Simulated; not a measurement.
In r²SCAN (plane waves, PAW), CoP in the orthorhombic phase (Pnma; Co on 4c, P on 4c) relaxes to a = 5.027 Å, b = 3.251 Å, c = 5.504 Å. Against the elements it lies at -0.50 eV/atom, with no fitted shifts.

Electronic character: metallic (no gap).

An equation-of-state fit gives a bulk modulus of 2040 kbar. The highest mode at Γ lies at 445 cm⁻¹. Bader charges are Co +0.24, P -0.24 e.

Measured, for comparison: ΔH_f (eV/atom) -0.65 [room temperature; 298 K; as given in Amanda Wang, Ryan Kingsbury, Matthew McDermott et al., Scientific Reports (2021), doi:10.1038/s41598-021-94550-5] against -0.50. The calculation is for a static lattice.

The first step of the workflow began from a Materials Project structure, measured or hypothetical; the Crystallography Open Database files this formula in space group No. 62, but the cells were not matched. Whether it is the stable phase at ambient conditions was not checked. Symmetry was held in the r²SCAN relaxation; whether a distortion lowers the energy is not shown. The run is not spin-polarised. As this level gives no gap, phonon frequencies hold no LO–TO term and depend on the k-mesh and smearing (Fermi–Dirac, 0.1 eV here). The references are the lowest solids computed at this level, not always the standard phases.

Potentials: the later of the program's two PAW sets.
